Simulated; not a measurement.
**AlH₂− (singlet): correlated methods under varied settings at angle H2–Al1–H3 = 159.5°**

Aim: run AlH₂− (singlet) at one geometry under a spread of methods and options, and see what each costs and gives.

Method: the settings change from run to run; program: unnamed code, Gaussian basis.

13 further runs of the same task are left out: 7 that didn't finish, 6 set aside as unsound or not needed.

## Step 1: The geometry

The geometry derives from a PBE0/def2-TZVPD stationary point (not a proven minimum). One angle is set to the value named; bond lengths are kept.

3 atoms, charge -1, spin multiplicity 1.

Atoms are counted from 1 here; the program's logs count them from 0.

Bond lengths: Al1–H2 1.697 Å, Al1–H3 1.697 Å. Angles: H2–Al1–H3 159.5°.

Coordinates:

```
atom   x (Å)    y (Å)    z (Å)
 Al1  0.0000  -0.0210   0.0000
  H2  0.0000   0.2809  -1.6697
  H3  0.0000   0.2809   1.6697
```

## Step 2: CASCI(4,4)/6-31++G**

File in.yaml:

```yaml
crystal:
  periodic: [false, false, false]
  atoms:
    - {symbol: Al, position_ang: [0.000000, -0.020990, 0.000000]}
    - {symbol: H, position_ang: [0.000000, 0.280946, -1.669734]}
    - {symbol: H, position_ang: [0.000000, 0.280947, 1.669734]}
basis:
  gaussian: {orbitals: "6-31++G**"}
total_charge: -1
hamiltonian: {pseudopotentials: {relativity: scalar}}
correlation: {active_space: {window: {electrons: 4, orbitals: 4}, fixed_orbitals: true, states: [{multiplicity: 1, weights: [1, 0.5, 1]}, {multiplicity: 3, weights: [1]}], root: 1}}
```

The run is started by

```bash
dft run in.yaml --threads 1 --pin off --events-out ev --progress --plain --max-ram 2393MiB
```

The program printed:

```text
Functional definition: HF
  name "HF"
  cite "Fock, Z. Phys. 61, 126 (1930) doi:10.1007/BF01340294"
  parent pbe
  exchange = exact_x
  correlation = 0
532 factors; integrals over basis functions are off by at most 1.8e-7 eV
mean field evaluation 1: about -6620.7367 eV, gradient 9.9e0 eV
mean field evaluation 2: about -6620.7324 eV, gradient 9.9e0 eV
mean field evaluation 4: about -6621.5479 eV, gradient 1.1e0 eV
mean field evaluation 8: about -6621.6135 eV, gradient 1.6e-1 eV
mean field evaluation 16: about -6621.6146 eV, gradient 2.0e-6 eV
mean field evaluation 32: about -6621.3936 eV, gradient 6.2e0 eV
mean field -6621.61458119 eV, -243.3398475672 hartree, gradient 2.0e-6 eV, S^2 0.000000; 7 other end points of the search recorded, 0 dependent functions left out
reference -6621.61458119 eV, -243.3398475672 hartree; 8, 8 occupied and 27, 27 virtual orbitals, 532 factors
state -6621.67429184 eV, -243.3420418930 hartree
state -6621.23215355 eV, -243.3257936107 hartree
state -6620.58544472 eV, -243.3020274993 hartree
state -6621.85202449 eV, -243.3485734474 hartree
Total energy: -6621.23215355 eV, -243.3257936107 hartree
Relativity: scalar
```

It took 0.24 s on 1 thread of Arm Neoverse V2, shared host.


## Step 3: MRCISD+Q(2,2)/6-31++G**

in.yaml, as its differences from that of step 2:

```diff
@@ -10,2 +10,2 @@
 hamiltonian: {pseudopotentials: {relativity: scalar}}
-correlation: {active_space: {window: {electrons: 4, orbitals: 4}, fixed_orbitals: true, states: [{multiplicity: 1, weights: [1, 0.5, 1]}, {multiplicity: 3, weights: [1]}], root: 1}}
+correlation: {method: fic_mrcisd_q, electrons: outside_noble_gas, active_space: {window: {electrons: 2, orbitals: 2}}}
```

Same command.

The program printed:

```text
Functional definition: HF
  name "HF"
  cite "Fock, Z. Phys. 61, 126 (1930) doi:10.1007/BF01340294"
  parent pbe
  exchange = exact_x
  correlation = 0
295 factors; integrals over basis functions are off by at most 1.5e-3 eV
mean field evaluation 1: about -6620.7365 eV, gradient 9.9e0 eV
mean field evaluation 2: about -6620.7321 eV, gradient 9.9e0 eV
mean field evaluation 4: about -6621.5475 eV, gradient 1.1e0 eV
mean field evaluation 8: about -6621.6137 eV, gradient 1.4e-1 eV
mean field evaluation 16: about -6620.8599 eV, gradient 3.0e0 eV
mean field evaluation 32: about -6621.6193 eV, gradient 7.3e-2 eV
mean field -6621.61457598 eV, -243.3398473757 hartree, gradient 3.1e-6 eV, S^2 0.000000; 7 other end points of the search recorded, 0 dependent functions left out; unrestricted orbitals would lower it
reference -6621.61457598 eV, -243.3398473757 hartree; 8, 8 occupied and 27, 27 virtual orbitals, 295 factors
state -6622.08032587 eV, -243.3569633685 hartree
contracted CI cycle   1: correlation 0.00000000 eV, 0.0000000000 hartree, residual 9.72e0 eV
contracted CI cycle   2: correlation -1.90659782 eV, -0.0700661776 hartree, residual 2.14e0 eV
contracted CI cycle   3: correlation -2.03275534 eV, -0.0747023811 hartree, residual 9.25e-1 eV
contracted CI cycle   4: correlation -2.05851163 eV, -0.0756489070 hartree, residual 5.20e-1 eV
contracted CI cycle   5: correlation -2.06691306 eV, -0.0759576539 hartree, residual 2.94e-1 eV
contracted CI cycle   6: correlation -2.07003160 eV, -0.0760722584 hartree, residual 1.82e-1 eV
contracted CI cycle   7: correlation -2.07115644 eV, -0.0761135951 hartree, residual 9.47e-2 eV
contracted CI cycle   8: correlation -2.07148565 eV, -0.0761256935 hartree, residual 5.20e-2 eV
contracted CI cycle   9: correlation -2.07156775 eV, -0.0761287108 hartree, residual 2.80e-2 eV
contracted CI cycle  10: correlation -2.07158995 eV, -0.0761295266 hartree, residual 1.63e-2 eV
contracted CI cycle  11: correlation -2.07159874 eV, -0.0761298496 hartree, residual 1.04e-2 eV
contracted CI cycle  12: correlation -2.07160287 eV, -0.0761300014 hartree, residual 7.03e-3 eV
contracted CI cycle  13: correlation -2.07160447 eV, -0.0761300602 hartree, residual 4.44e-3 eV
contracted CI cycle  14: correlation -2.07160505 eV, -0.0761300813 hartree, residual 2.59e-3 eV
contracted CI cycle  15: correlation -2.07160525 eV, -0.0761300886 hartree, residual 1.53e-3 eV
contracted CI cycle  16: correlation -2.07160532 eV, -0.0761300913 hartree, residual 7.81e-4 eV
state -6622.08032587 eV, -243.3569633685 hartree; corrected -6624.34699505 eV, -243.4402619244 hartree
state -6621.96329199 eV, -243.3526624528 hartree
contracted CI cycle   1: correlation 0.00000000 eV, 0.0000000000 hartree, residual 1.06e1 eV
contracted CI cycle   2: correlation -2.10978116 eV, -0.0775330276 hartree, residual 1.96e0 eV
contracted CI cycle   3: correlation -2.21054530 eV, -0.0812360413 hartree, residual 5.93e-1 eV
contracted CI cycle   4: correlation -2.22380037 eV, -0.0817231564 hartree, residual 2.73e-1 eV
contracted CI cycle   5: correlation -2.22629131 eV, -0.0818146968 hartree, residual 1.09e-1 eV
contracted CI cycle   6: correlation -2.22683094 eV, -0.0818345277 hartree, residual 5.75e-2 eV
contracted CI cycle   7: correlation -2.22694165 eV, -0.0818385963 hartree, residual 2.99e-2 eV
contracted CI cycle   8: correlation -2.22696485 eV, -0.0818394487 hartree, residual 1.18e-2 eV
contracted CI cycle   9: correlation -2.22696898 eV, -0.0818396004 hartree, residual 4.24e-3 eV
contracted CI cycle  10: correlation -2.22696954 eV, -0.0818396210 hartree, residual 1.43e-3 eV
contracted CI cycle  11: correlation -2.22696960 eV, -0.0818396234 hartree, residual 5.00e-4 eV
state -6621.96329199 eV, -243.3526624528 hartree; corrected -6624.36078153 eV, -243.4407685683 hartree
state -6621.96329199 eV, -243.3526624528 hartree; corrected -6624.36078153 eV, -243.4407685683 hartree
the orbitals are reached from a further start. From the first start the search ends at -6622.08032319 eV, -243.3569632701 hartree
WARN: the results are in doubt because another end's mean lies 0.117 eV lower, and its corrected mean 0.014 eV higher
Total energy: -6624.36078153 eV, -243.4407685683 hartree
Relativity: scalar
In doubt: another end's mean lies 0.117 eV lower, and its corrected mean 0.014 eV higher
```

Run time: 0.81 s. Hardware: 1 thread of Arm Neoverse V2, shared host.

From the report: 2 determinants; active occupations 1.67, 0.33. Mind the lines of doubt at the end of the log.

## Step 4: CCSD/6-31++G**

in.yaml, as its differences from that of step 3:

```diff
@@ -9,3 +9,4 @@
 total_charge: -1
-hamiltonian: {pseudopotentials: {relativity: scalar}}
-correlation: {method: fic_mrcisd_q, electrons: outside_noble_gas, active_space: {window: {electrons: 2, orbitals: 2}}}
+magnetization: {spin_polarized: true, initial_magnetization: 0}
+hamiltonian: {xc: {name: B3LYP}}
+correlation: {method: ccsd, electrons: outside_noble_gas}
```

Same command.

The program printed:

```text
Functional definition: B3LYP
  name "B3LYP"
  cite "Stephens, Devlin, Chabalowski & Frisch, J. Phys. Chem. 98, 11623 (1994) doi:10.1021/j100096a001"
  cite "Becke, Phys. Rev. A 38, 3098 (1988) doi:10.1103/PhysRevA.38.3098"
  cite "Lee, Yang & Parr, Phys. Rev. B 37, 785 (1988) doi:10.1103/PhysRevB.37.785"
  cite "Vosko, Wilk & Nusair, Can. J. Phys. 58, 1200 (1980) doi:10.1139/p80-159"
  parameter a0 = 0.2
  parameter ax = 0.72
  parameter ac = 0.81
  exchange = (1 - a0 - ax)*slater_x + ax*b88_x + a0*exact_x
  correlation = (1 - ac)*vwn_rpa_c + ac*lyp_c
295 factors; integrals over basis functions are off by at most 1.5e-3 eV
mean field evaluation 1: about -6626.5139 eV, gradient 7.6e0 eV
mean field evaluation 2: about -6626.5111 eV, gradient 7.6e0 eV
mean field evaluation 4: about -6627.1668 eV, gradient 2.6e-1 eV
mean field evaluation 8: about -6627.1731 eV, gradient 1.3e-1 eV
mean field evaluation 16: about -6627.1739 eV, gradient 1.5e-4 eV
mean field evaluation 32: about -6627.5098 eV, gradient 2.0e-1 eV
mean field evaluation 64: about -6627.4598 eV, gradient 9.5e-3 eV
mean field evaluation 96: about -6625.4948 eV, gradient 6.0e0 eV
mean field evaluation 128: about -6627.1743 eV, gradient 1.8e-6 eV
mean field evaluation 160: about -6627.2442 eV, gradient 1.1e0 eV
mean field evaluation 192: about -6627.3831 eV, gradient 1.2e0 eV
mean field evaluation 224: about -6627.5092 eV, gradient 2.4e-2 eV
mean field -6627.50921913 eV, -243.5564715161 hartree, gradient 3.4e-6 eV, S^2 0.949934; 19 other end points of the search recorded, 0 dependent functions left out
5 core orbitals not correlated: weight in the atoms' cores, before any rotation towards them, 1.000 or more for the frozen orbitals, at most 0.000 for the correlated occupied ones
reference -6611.30134388 eV, -242.9608430864 hartree; 3, 3 occupied and 27, 27 virtual orbitals, 295 factors
second order -1.83059156 eV of doubles, -0.10824241 eV of singles
cycle   1  -2.26761430 eV  change   -3.3e-1 eV  update   6.0e-2
cycle   2  -2.42388344 eV  change   -1.6e-1 eV  update   3.2e-2
cycle   3  -2.44979176 eV  change   -2.6e-2 eV  update   2.1e-2
cycle   4  -2.47125488 eV  change   -2.1e-2 eV  update   1.8e-2
cycle   5  -2.49608592 eV  change   -2.5e-2 eV  update   1.5e-2
cycle   6  -2.51554924 eV  change   -1.9e-2 eV  update   1.1e-2
cycle   7  -2.53041247 eV  change   -1.5e-2 eV  update   8.1e-3
cycle   8  -2.53631601 eV  change   -5.9e-3 eV  update   5.3e-3
cycle   9  -2.53713338 eV  change   -8.2e-4 eV  update   3.0e-3
cycle  10  -2.53890993 eV  change   -1.8e-3 eV  update   1.5e-3
cycle  11  -2.53888646 eV  change    2.3e-5 eV  update   7.1e-4
cycle  12  -2.53903979 eV  change   -1.5e-4 eV  update   3.4e-4
cycle  13  -2.53887153 eV  change    1.7e-4 eV  update   1.8e-4
cycle  14  -2.53893219 eV  change   -6.1e-5 eV  update   9.8e-5
cycle  15  -2.53896737 eV  change   -3.5e-5 eV  update   5.1e-5
cycle  16  -2.53898379 eV  change   -1.6e-5 eV  update   2.3e-5
cycle  17  -2.53897005 eV  change    1.4e-5 eV  update   1.1e-5
cycle  18  -2.53895972 eV  change    1.0e-5 eV  update   5.0e-6
cycle  19  -2.53895483 eV  change    4.9e-6 eV  update   2.7e-6
cycle  20  -2.53895216 eV  change    2.7e-6 eV  update   1.6e-6
WARN: the results are in doubt because among natural orbitals full CI differs from the method by +0.662 eV
Total energy: -6613.84029604 eV, -243.0541478575 hartree
In doubt: among natural orbitals full CI differs from the method by +0.662 eV
```

Run time: 9.5 s. Hardware: 1 thread of Arm Neoverse V2, shared host.

From the report: ⟨S²⟩ of the determinant 0.950 (pure singlet: 0.00); correlation -2.5390 eV; T1 0.050; largest double amplitude 0.16. The determinant is far from a pure spin state, so its energy mixes those of several spin states (harmless only where they are near-degenerate, as at dissociation). The orbitals are Kohn-Sham ones, so correlation energy and T1 don't compare with those on Hartree-Fock orbitals. The program marks this result as in doubt; its last lines say why.

## Step 5: CASSCF(4,2)/STO-3G

File in.yaml:

```yaml
crystal:
  periodic: [false, false, false]
  atoms:
    - {symbol: Al, position_ang: [0.000000, -0.020990, 0.000000]}
    - {symbol: H, position_ang: [0.000000, 0.280946, -1.669734]}
    - {symbol: H, position_ang: [0.000000, 0.280947, 1.669734]}
basis:
  gaussian: {orbitals: STO-3G}
total_charge: -1
correlation: {active_space: {window: {electrons: 4, orbitals: 2}}}
output: {forces: true}
```

The command is unchanged.

The program printed:

```text
Functional definition: HF
  name "HF"
  cite "Fock, Z. Phys. 61, 126 (1930) doi:10.1007/BF01340294"
  parent pbe
  exchange = exact_x
  correlation = 0
115 factors; integrals over basis functions are off by at most 1.2e-5 eV
mean field evaluation 1: about -6520.1747 eV, gradient 1.1e1 eV
mean field evaluation 2: about -6520.2004 eV, gradient 1.1e1 eV
mean field evaluation 4: about -6521.1943 eV, gradient 1.5e0 eV
mean field evaluation 8: about -6521.2481 eV, gradient 2.6e-5 eV
mean field -6521.24806190 eV, -239.6514460141 hartree, gradient 1.3e-6 eV, S^2 0.000000; 0 other end points of the search recorded, 0 dependent functions left out
reference -6521.24806190 eV, -239.6514460141 hartree; 8, 8 occupied and 3, 3 virtual orbitals, 115 factors
state -6521.24806190 eV, -239.6514460141 hartree
the calculation of the forces begins
Total energy: -6521.24806190 eV, -239.6514460141 hartree
Atom 0 at     0.000000    -0.020990     0.000000 Å, force    -0.000000    -8.440524     0.000003 eV/Å
Atom 1 at     0.000000     0.280946    -1.669734 Å, force     0.000000     4.220262    -0.976448 eV/Å
Atom 2 at     0.000000     0.280947     1.669734 Å, force     0.000000     4.220262     0.976445 eV/Å
Dipole moment:     0.000000     0.324928    -0.000000 e Å
```

Run time: 0.06 s. Hardware: 1 thread of Arm Neoverse V2, shared host.

From the report: 1 determinant; active occupations 2.00, 2.00. With so small a space the active step adds no correlation: the energy is the mean field's.

(Continued in part 2 of 2.)
